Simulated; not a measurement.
# CH₂Li (doublet): from Hartree-Fock to the top rungs at distance C1–Li2 = 1.556 Å, 6-31G

Aim: climb from Hartree-Fock through coupled cluster and multireference methods for CH₂Li (doublet) at one geometry and basis, and see what each rung misses.

Computed with an electronic-structure code, Gaussian basis. Level: 6-31G, core rule «outside noble gas», up to 2 orbitals frozen.

The runs, in order: UHF; CCSD(T) on ROHF; CCSD(T) on UHF; BCCD(T) on ROHF; CISD as a restricted active space (open shells left free, so some higher excitations enter); CCSDT(Q) on ROHF; CCSDT(Q) on UHF; CCSDTQ on ROHF; CASSCF and MRCISD+Q, 3 electrons in 3 orbitals; CASSCF and NEVPT2, 3 electrons in 3 orbitals; Full CI.

51 further runs of the same task are left out: 33 for a known fault of the program, 12 that didn't finish, 6 set aside as unsound or not needed. Runs told in other sessions of the task aren't counted.

### Step 1. The system

The geometry derives from a PBE0/def2-TZVP stationary point (not a proven minimum). One bond is set to the value named and the two fragments are kept rigid.

4 atoms, charge 0, spin multiplicity 2.

Atoms are counted from 1 here; the program's logs count them from 0.

Bond lengths: C1–Li2 1.556 Å, C1–H3 1.100 Å, C1–H4 1.100 Å. Angles: Li2–C1–H3 127.2°, Li2–C1–H4 127.2°, H3–C1–H4 105.6°.

As a file:

```xyz
4
charge 0, multiplicity 2
C     0.00000    0.00000    0.45115
Li    0.00000    0.00000   -1.10485
H     0.00000    0.87616    1.11620
H     0.00000   -0.87616    1.11620
```

In the tables R marks a restricted open-shell determinant and U an unrestricted one; 'pair' is the active space of 3 electrons in 3 orbitals; energies count from the table's Hartree-Fock row.

### Step 2. UHF

Contents of in.yaml:

```yaml
crystal:
  periodic: [false, false, false]
  atoms:
    - {symbol: C, position_ang: [0.000000, 0.000000, 0.451150]}
    - {symbol: Li, position_ang: [0.000000, 0.000000, -1.104850]}
    - {symbol: H, position_ang: [0.000000, 0.876160, 1.116205]}
    - {symbol: H, position_ang: [0.000000, -0.876160, 1.116205]}
basis:
  gaussian: {orbitals: 6-31G}
magnetization: {spin_polarized: true, initial_magnetization: 1}
hamiltonian: {xc: hf}
output: {orbitals: {seedname: orbitals}}
```

The run is started by

```console
$ dft run in.yaml --threads 1 --pin off --events-out ev --progress --plain --max-ram 2393MiB
```

Standard output:

```text
Functional definition: HF
  name "HF"
  cite "Fock, Z. Phys. 61, 126 (1930) doi:10.1007/BF01340294"
  parent pbe
  exchange = exact_x
  correlation = 0
317 factors; integrals over basis functions are off by at most 2.6e-4 eV
mean field evaluation 1: about -1259.7047 eV, gradient 1.5e1 eV
mean field evaluation 2: about -1259.7390 eV, gradient 1.5e1 eV
mean field evaluation 4: about -1261.0318 eV, gradient 8.2e-1 eV
mean field evaluation 8: about -1261.0430 eV, gradient 2.2e-3 eV
mean field -1261.04299240 eV, -46.3424752052 hartree, gradient 1.7e-5 eV, S^2 0.755714; 0 other end points of the search recorded, 0 dependent functions left out
reference -1261.04299240 eV, -46.3424752052 hartree; 6, 5 occupied and 16, 17 virtual orbitals, 317 factors
Total energy: -1261.04299240 eV, -46.3424752052 hartree
```

It took 0.15 s on 1 thread of AMD EPYC 7B13, shared host.

From the report: ⟨S²⟩ of the determinant 0.756 (pure doublet: 0.75).

### Step 3. CCSD(T) on ROHF

Changes to in.yaml since step 2:

```diff
@@ -9,4 +9,3 @@
   gaussian: {orbitals: 6-31G}
-magnetization: {spin_polarized: true, initial_magnetization: 1}
-hamiltonian: {xc: hf}
-output: {orbitals: {seedname: orbitals}}
+magnetization: {spin_polarized: false, initial_magnetization: 1}
+correlation: {method: ccsd_t, electrons: outside_noble_gas}
```

The command is unchanged.

Standard output (excerpt; [...] marks lines left out):

```text
Functional definition: HF
  name "HF"
  cite "Fock, Z. Phys. 61, 126 (1930) doi:10.1007/BF01340294"
  parent pbe
[...]
317 factors; integrals over basis functions are off by at most 2.6e-4 eV
[...]
mean field -1260.99966121 eV, -46.3408828131 hartree, gradient 9.6e-7 eV, S^2 0.750000; 2 other end points of the search recorded, 0 dependent functions left out
[...]
determinant -1260.99966121 eV, -46.3408828131 hartree, with singles and doubles -1263.57597171 eV, -46.4355604778 hartree
determinant -1258.62685591 eV, -46.2536838269 hartree, with singles and doubles -1261.37408080 eV, -46.3546424792 hartree
determinant -1258.10494567 eV, -46.2345039791 hartree, with singles and doubles -1260.46978581 eV, -46.3214102513 hartree
2 core orbitals not correlated: weight in the atoms' cores, before any rotation towards them, 1.000 or more for the frozen orbitals, at most 0.000 for the correlated occupied ones
reference -1260.99966121 eV, -46.3408828131 hartree; 4, 3 occupied and 16, 17 virtual orbitals, 317 factors
second order -2.13585004 eV of doubles, -0.02372078 eV of singles
cycle   1  -2.57704321 eV  change   -4.1e-2 eV  update   2.6e-2
[...]
cycle  10  -2.59588466 eV  change    2.1e-6 eV  update   6.2e-6
perturbative correction -0.04228545 eV, -0.0015539616 hartree
Total energy: -1263.63783132 eV, -46.4378337764 hartree
```

Wall time 0.57 s (1 thread of AMD EPYC 7B13, shared host).

From the report: correlation -2.6382 eV; T1 0.021; largest double amplitude 0.04.

### Step 4. CCSD(T) on UHF

Changes to in.yaml since step 3:

```diff
@@ -9,3 +9,3 @@
   gaussian: {orbitals: 6-31G}
-magnetization: {spin_polarized: false, initial_magnetization: 1}
+magnetization: {spin_polarized: true, initial_magnetization: 1}
 correlation: {method: ccsd_t, electrons: outside_noble_gas}
```

Same command.

Standard output (excerpt; [...] marks lines left out):

```text
Functional definition: HF
  name "HF"
  cite "Fock, Z. Phys. 61, 126 (1930) doi:10.1007/BF01340294"
  parent pbe
[...]
317 factors; integrals over basis functions are off by at most 2.6e-4 eV
[...]
mean field -1261.04299240 eV, -46.3424752052 hartree, gradient 4.9e-6 eV, S^2 0.755714; 5 other end points of the search recorded, 0 dependent functions left out
determinant -1261.04299240 eV, -46.3424752052 hartree, with singles and doubles -1263.57417689 eV, -46.4354945195 hartree
determinant -1258.67826483 eV, -46.2555730696 hartree, with singles and doubles -1261.37521864 eV, -46.3546842942 hartree
determinant -1258.10536912 eV, -46.2345195407 hartree, with singles and doubles -1260.48209716 eV, -46.3218626850 hartree
determinant -1257.20842168 eV, -46.2015573304 hartree, with singles and doubles -1259.83353159 eV, -46.2980283402 hartree
2 core orbitals not correlated: weight in the atoms' cores, before any rotation towards them, 1.000 or more for the frozen orbitals, at most 0.000 for the correlated occupied ones
reference -1261.04299240 eV, -46.3424752052 hartree; 4, 3 occupied and 16, 17 virtual orbitals, 317 factors
second order -2.12493524 eV of doubles, -0.00000000 eV of singles
cycle   1  -2.53308931 eV  change   -4.5e-2 eV  update   2.7e-2
[...]
cycle  10  -2.55273623 eV  change    1.3e-6 eV  update   5.1e-6
perturbative correction -0.04221127 eV, -0.0015512357 hartree
Total energy: -1263.63793991 eV, -46.4378377671 hartree
```

Wall time 0.66 s (1 thread of AMD EPYC 7B13, shared host).

From the report: ⟨S²⟩ of the determinant 0.756 (pure doublet: 0.75); correlation -2.5949 eV; T1 0.018; largest double amplitude 0.04.

### Step 5. BCCD(T) on ROHF

Changes to in.yaml since step 4:

```diff
@@ -9,3 +9,3 @@
   gaussian: {orbitals: 6-31G}
-magnetization: {spin_polarized: true, initial_magnetization: 1}
-correlation: {method: ccsd_t, electrons: outside_noble_gas}
+magnetization: {spin_polarized: false, initial_magnetization: 1}
+correlation: {method: bccd_t, electrons: outside_noble_gas}
```

Launched as before.

Standard output (excerpt; [...] marks lines left out):

```text
Functional definition: HF
  name "HF"
  cite "Fock, Z. Phys. 61, 126 (1930) doi:10.1007/BF01340294"
  parent pbe
[...]
317 factors; integrals over basis functions are off by at most 2.6e-4 eV
[...]
mean field -1260.99966121 eV, -46.3408828131 hartree, gradient 9.6e-7 eV, S^2 0.750000; 2 other end points of the search recorded, 0 dependent functions left out
[...]
determinant -1260.99966121 eV, -46.3408828131 hartree, with singles and doubles -1263.57597171 eV, -46.4355604778 hartree
determinant -1258.62685591 eV, -46.2536838269 hartree, with singles and doubles -1261.37408080 eV, -46.3546424792 hartree
determinant -1258.10494567 eV, -46.2345039791 hartree, with singles and doubles -1260.46978581 eV, -46.3214102513 hartree
2 core orbitals not correlated: weight in the atoms' cores, before any rotation towards them, 1.000 or more for the frozen orbitals, at most 0.000 for the correlated occupied ones
reference -1260.99966121 eV, -46.3408828131 hartree; 4, 3 occupied and 16, 17 virtual orbitals, 317 factors
second order -2.13585004 eV of doubles, -0.02372078 eV of singles
cycle   1  -2.57896178 eV  change   -4.3e-2 eV  update   2.6e-2
[...]
cycle  11  -2.59051188 eV  change    1.2e-6 eV  update   6.9e-6
perturbative correction -0.04685085 eV, -0.0017217371 hartree
Total energy: -1263.63702394 eV, -46.4378041058 hartree
```

It took 0.72 s on 1 thread of AMD EPYC 7B13, shared host.

From the report: correlation -2.6374 eV; largest double amplitude 0.04.

### Step 6. CISD as a restricted active space (open shells left free, so some higher excitations enter)

Changes to in.yaml since step 5:

```diff
@@ -10,2 +10,2 @@
 magnetization: {spin_polarized: false, initial_magnetization: 1}
-correlation: {method: bccd_t, electrons: outside_noble_gas}
+correlation: {active_space: {ras: {orbitals: [3, 1, 16], electrons: 7, max_holes: 2, max_particles: 2}, fixed_orbitals: true}}
```

Same command.

Standard output:

```text
Functional definition: HF
  name "HF"
  cite "Fock, Z. Phys. 61, 126 (1930) doi:10.1007/BF01340294"
  parent pbe
  exchange = exact_x
  correlation = 0
317 factors; integrals over basis functions are off by at most 2.6e-4 eV
mean field evaluation 1: about -1259.7701 eV, gradient 2.0e1 eV
mean field evaluation 2: about -1259.8047 eV, gradient 2.0e1 eV
mean field evaluation 4: about -1260.8227 eV, gradient 6.9e0 eV
mean field evaluation 8: about -1261.0001 eV, gradient 5.5e-2 eV
mean field -1260.99966121 eV, -46.3408828131 hartree, gradient 9.6e-7 eV, S^2 0.750000; 0 other end points of the search recorded, 0 dependent functions left out
reference -1260.99966121 eV, -46.3408828131 hartree; 6, 5 occupied and 16, 17 virtual orbitals, 317 factors
state -1263.50524475 eV, -46.4329613099 hartree
Total energy: -1263.50524475 eV, -46.4329613099 hartree
```

Wall time 0.46 s (1 thread of AMD EPYC 7B13, shared host).

From the report: 1,949 determinants.

### Step 7. CCSDT(Q) on ROHF

Changes to in.yaml since step 6:

```diff
@@ -10,2 +10,2 @@
 magnetization: {spin_polarized: false, initial_magnetization: 1}
-correlation: {active_space: {ras: {orbitals: [3, 1, 16], electrons: 7, max_holes: 2, max_particles: 2}, fixed_orbitals: true}}
+correlation: {method: ccsdt_q, electrons: outside_noble_gas}
```

Launched as before.

Standard output (excerpt; [...] marks lines left out):

```text
Functional definition: HF
  name "HF"
  cite "Fock, Z. Phys. 61, 126 (1930) doi:10.1007/BF01340294"
  parent pbe
[...]
498 factors; integrals over basis functions are off by at most 1.5e-7 eV
[...]
mean field -1260.99969979 eV, -46.3408842310 hartree, gradient 9.6e-7 eV, S^2 0.750000; 2 other end points of the search recorded, 0 dependent functions left out
[...]
determinant -1260.99969979 eV, -46.3408842310 hartree, with singles and doubles -1263.57601738 eV, -46.4355621562 hartree
determinant -1258.62689966 eV, -46.2536854344 hartree, with singles and doubles -1261.37413177 eV, -46.3546443525 hartree
determinant -1258.10497111 eV, -46.2345049141 hartree, with singles and doubles -1260.46982162 eV, -46.3214115674 hartree
2 core orbitals not correlated: weight in the atoms' cores, before any rotation towards them, 1.000 or more for the frozen orbitals, at most 0.000 for the correlated occupied ones
reference -1260.99969979 eV, -46.3408842310 hartree; 4, 3 occupied and 16, 17 virtual orbitals, 498 factors
second order -2.13587924 eV of doubles, -0.02372042 eV of singles
cycle   1  -2.44686281 eV  change   -2.9e-1 eV  update   5.0e-2
[...]
cycle  18  -2.64639362 eV  change    3.5e-7 eV  update   5.9e-7
perturbative correction -0.00351727 eV, -0.0001292573 hartree
Total energy: -1263.64961068 eV, -46.4382666601 hartree
```

Run time: 3 s. Hardware: 1 thread of AMD EPYC 7B13, shared host.

From the report: correlation -2.6499 eV; T1 0.020; largest double amplitude 0.04.

### Step 8. CCSDT(Q) on UHF

Changes to in.yaml since step 7:

```diff
@@ -9,3 +9,3 @@
   gaussian: {orbitals: 6-31G}
-magnetization: {spin_polarized: false, initial_magnetization: 1}
+magnetization: {spin_polarized: true, initial_magnetization: 1}
 correlation: {method: ccsdt_q, electrons: outside_noble_gas}
```

Same command.

Standard output (excerpt; [...] marks lines left out):

```text
Functional definition: HF
  name "HF"
  cite "Fock, Z. Phys. 61, 126 (1930) doi:10.1007/BF01340294"
  parent pbe
[...]
498 factors; integrals over basis functions are off by at most 1.5e-7 eV
[...]
mean field -1261.04303010 eV, -46.3424765904 hartree, gradient 4.9e-6 eV, S^2 0.755714; 5 other end points of the search recorded, 0 dependent functions left out
determinant -1261.04303010 eV, -46.3424765904 hartree, with singles and doubles -1263.57422304 eV, -46.4354962152 hartree
determinant -1258.67830906 eV, -46.2555746952 hartree, with singles and doubles -1261.37526986 eV, -46.3546861766 hartree
determinant -1258.10539455 eV, -46.2345204751 hartree, with singles and doubles -1260.48213086 eV, -46.3218639235 hartree
determinant -1257.20846376 eV, -46.2015588767 hartree, with singles and doubles -1259.83358043 eV, -46.2980301350 hartree
2 core orbitals not correlated: weight in the atoms' cores, before any rotation towards them, 1.000 or more for the frozen orbitals, at most 0.000 for the correlated occupied ones
reference -1261.04303010 eV, -46.3424765904 hartree; 4, 3 occupied and 16, 17 virtual orbitals, 498 factors
second order -2.12496447 eV of doubles, -0.00000000 eV of singles
cycle   1  -2.40476028 eV  change   -2.8e-1 eV  update   5.0e-2
[...]
cycle  18  -2.60323925 eV  change    2.7e-7 eV  update   6.2e-7
perturbative correction -0.00372004 eV, -0.0001367090 hartree
Total energy: -1263.64998939 eV, -46.4382805772 hartree
```

It took 2.8 s on 1 thread of AMD EPYC 7B13, shared host.

From the report: ⟨S²⟩ of the determinant 0.756 (pure doublet: 0.75); correlation -2.6070 eV; T1 0.018; largest double amplitude 0.04.

(Part 1 of 2 ends here.)
